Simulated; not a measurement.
# BSiH₅ (singlet): correlated methods under varied settings at distance B1–H4 along a hydrogen transfer = 1.252 Å

Aim: run BSiH₅ (singlet) at one geometry under a spread of methods and options, and see what each costs and gives.

Program: an electronic-structure code, Gaussian basis. Level of theory: the settings change from run to run. These are calculated values, not measurements.

11 further runs of the same task are left out: 1 for a mislabelled method, 9 that didn't finish, 1 set aside as unsound or not needed.

## (1) The geometry

The geometry derives from fragments relaxed apart (PBE0/def2-TZVP) and kept rigid, so it is no stationary point. A hydrogen atom is moved between rigid fragments.

7 atoms, charge 0, spin multiplicity 1.

Atoms are counted from 1 here; the program's logs count them from 0.

Bond lengths: B1–H2 1.193 Å, B1–H3 1.193 Å, B1–H4 1.252 Å, Si5–H6 1.526 Å, Si5–H7 1.526 Å. Angles: H2–B1–H3 120.0°, H2–B1–H4 120.0°, H3–B1–H4 120.0°, H6–Si5–H7 91.2°.

## (2) BCCD(T)/cc-pVDZ

The input, in.yaml:

```yaml
crystal:
  periodic: [false, false, false]
  atoms:
    - {symbol: B, position_ang: [-2.114238, 0.040114, 0.000000]}
    - {symbol: H, position_ang: [-2.710971, 1.073685, 0.000000]}
    - {symbol: H, position_ang: [-2.710971, -0.993457, 0.000000]}
    - {symbol: H, position_ang: [-0.862238, 0.040114, 0.000000]}
    - {symbol: Si, position_ang: [0.928762, 0.040114, 0.000000]}
    - {symbol: H, position_ang: [1.540942, -0.834170, 1.090012]}
    - {symbol: H, position_ang: [1.540942, -0.834170, -1.090012]}
basis:
  gaussian: {orbitals: cc-pVDZ}
magnetization: {spin_polarized: true, initial_magnetization: 0}
hamiltonian: {xc: {name: B3LYP}}
correlation: {method: bccd_t, electrons: outside_noble_gas, diis_vectors: 1}
```

Run with:

```
$ dft run in.yaml --threads 1 --pin off --events-out ev --progress --plain --max-ram 2393MiB
```

Log (excerpt; [...] marks lines left out):

```text
Functional definition: B3LYP
  name "B3LYP"
  cite "Stephens, Devlin, Chabalowski & Frisch, J. Phys. Chem. 98, 11623 (1994) doi:10.1021/j100096a001"
  cite "Becke, Phys. Rev. A 38, 3098 (1988) doi:10.1103/PhysRevA.38.3098"
  cite "Lee, Yang & Parr, Phys. Rev. B 37, 785 (1988) doi:10.1103/PhysRevB.37.785"
  cite "Vosko, Wilk & Nusair, Can. J. Phys. 58, 1200 (1980) doi:10.1139/p80-159"
[...]
529 factors; integrals over basis functions are off by at most 1.2e-3 eV
[...]
mean field -8632.07462846 eV, -317.2228915655 hartree, gradient 3.6e-6 eV, S^2 0.000000; 4 other end points of the search recorded, 0 dependent functions left out
6 core orbitals not correlated: weight in the atoms' cores, before any rotation towards them, 1.000 or more for the frozen orbitals, at most 0.000 for the correlated occupied ones
reference -8608.73480755 eV, -316.3651689676 hartree; 6, 6 occupied and 45, 45 virtual orbitals, 529 factors
second order -5.40302699 eV of doubles, -0.18596313 eV of singles
cycle   1  -6.46462024 eV  change   -8.8e-1 eV  update   7.0e-2
[...]
cycle  16  -6.80074303 eV  change   -4.3e-6 eV  update   8.7e-6
perturbative correction -0.15132194 eV, -0.0055609786 hartree
Total energy: -8615.68687252 eV, -316.6206526429 hartree
```

It took 4.7 s on 1 thread of Arm Neoverse V2, shared host.

From the report: ⟨S²⟩ of the determinant 0.000 (pure singlet: 0.00); correlation -6.9521 eV; largest double amplitude 0.08.

## (3) CCSDT(Q)/B on UHF/STO-3G

Edit in.yaml of step 2 so:

```diff
@@ -11,5 +11,5 @@
 basis:
-  gaussian: {orbitals: cc-pVDZ}
+  gaussian: {orbitals: STO-3G}
 magnetization: {spin_polarized: true, initial_magnetization: 0}
-hamiltonian: {xc: {name: B3LYP}}
-correlation: {method: bccd_t, electrons: outside_noble_gas, diis_vectors: 1}
+correlation: {method: ccsdt_q_b, electrons: outside_noble_gas}
+scf: {omitted_lower_state_checks: [cluster_reference]}
```

Same command.

Log (excerpt; [...] marks lines left out):

```text
Functional definition: HF
  name "HF"
  cite "Fock, Z. Phys. 61, 126 (1930) doi:10.1007/BF01340294"
  parent pbe
[...]
311 factors; integrals over basis functions are off by at most 2.6e-8 eV
[...]
mean field -8508.95883911 eV, -312.6984697577 hartree, gradient 2.1e-6 eV, S^2 0.142091; 3 other end points of the search recorded, 0 dependent functions left out
6 core orbitals not correlated: weight in the atoms' cores, before any rotation towards them, 1.000 or more for the frozen orbitals, at most 0.000 for the correlated occupied ones
reference -8508.95883911 eV, -312.6984697577 hartree; 6, 6 occupied and 7, 7 virtual orbitals, 311 factors
second order -1.96663279 eV of doubles, -0.00000000 eV of singles
cycle   1  -2.57054804 eV  change   -6.0e-1 eV  update   7.0e-2
[...]
cycle  21  -3.04288695 eV  change   -4.4e-7 eV  update   3.4e-7
perturbative correction -0.00149830 eV, -0.0000550614 hartree
Total energy: -8512.00322436 eV, -312.8103488521 hartree
Checks for a lower state left out: cluster_reference
```

Run time: 2.8 s. Hardware: 1 thread of Arm Neoverse V2, shared host.

From the report: ⟨S²⟩ of the determinant 0.142 (pure singlet: 0.00); correlation -3.0444 eV; T1 0.048; largest double amplitude 0.14.

## (4) BCCD on UHF/cc-pVDZ

Edit in.yaml of step 3 so:

```diff
@@ -11,5 +11,5 @@
 basis:
-  gaussian: {orbitals: STO-3G}
+  gaussian: {orbitals: cc-pVDZ, point_charges: [{charge: 0.50, position_ang: [5.669, -0.347, 0.551]}]}
 magnetization: {spin_polarized: true, initial_magnetization: 0}
-correlation: {method: ccsdt_q_b, electrons: outside_noble_gas}
-scf: {omitted_lower_state_checks: [cluster_reference]}
+correlation: {method: bccd, electrons: outside_noble_gas}
+accuracy: high
```

The command is unchanged.

Log (excerpt; [...] marks lines left out):

```text
Functional definition: HF
  name "HF"
  cite "Fock, Z. Phys. 61, 126 (1930) doi:10.1007/BF01340294"
  parent pbe
[...]
1278 factors; integrals over basis functions are off by at most 3.9e-9 eV
[...]
mean field -8609.13852703 eV, -316.3800053847 hartree, gradient 1.5e-8 eV, S^2 0.175368; 6 other end points of the search recorded, 0 dependent functions left out
determinant -8609.13852703 eV, -316.3800053847 hartree, with singles and doubles -8615.65623842 eV, -316.6195268605 hartree
determinant -8607.55114840 eV, -316.3216702959 hartree, with singles and doubles -8613.84902617 eV, -316.5531130352 hartree
determinant -8606.98747671 eV, -316.3009557435 hartree, with singles and doubles -8613.25251977 eV, -316.5311918292 hartree
6 core orbitals not correlated: weight in the atoms' cores, before any rotation towards them, 1.000 or more for the frozen orbitals, at most 0.000 for the correlated occupied ones
reference -8609.13852703 eV, -316.3800053847 hartree; 6, 6 occupied and 45, 45 virtual orbitals, 1278 factors
second order -5.09274508 eV of doubles, -0.00000000 eV of singles
cycle   1  -6.54206371 eV  change   -2.4e-2 eV  update   1.8e-2
[...]
cycle  26  -6.53015191 eV  change   5.7e-10 eV  update  9.8e-10
Total energy: -8615.66867894 eV, -316.6199840410 hartree
```

Wall time 13 s (1 thread of Arm Neoverse V2, shared host); peak memory 0.39 GiB.

From the report: ⟨S²⟩ of the determinant 0.175 (pure singlet: 0.00); correlation -6.5302 eV; largest double amplitude 0.08.

## (5) All runs side by side

```csv
level,correlated,functions,energy (eV),time
BCCD(T)/cc-pVDZ (on B3LYP orbitals),outside noble gas,57,-8615.6869,4.7 s
CCSDT(Q)/B on UHF/STO-3G,outside noble gas,19,-8512.0032,2.8 s
BCCD on UHF/cc-pVDZ (beside a point charge),outside noble gas,57,-8615.6687,13 s
```

## (6) What came out

| quantity | value |
| --- | --- |
| runs | 3 |
| quickest | CCSDT(Q)/B on UHF/STO-3G, 2.8 s |
| slowest | BCCD on UHF/cc-pVDZ (beside a point charge), 13 s |

Total energies in different bases, with other cores or another treatment of relativity can't be set against each other. BCCD on UHF/cc-pVDZ (beside a point charge) took 5 times as long as CCSDT(Q)/B on UHF/STO-3G; the jobs differ in more than the method.
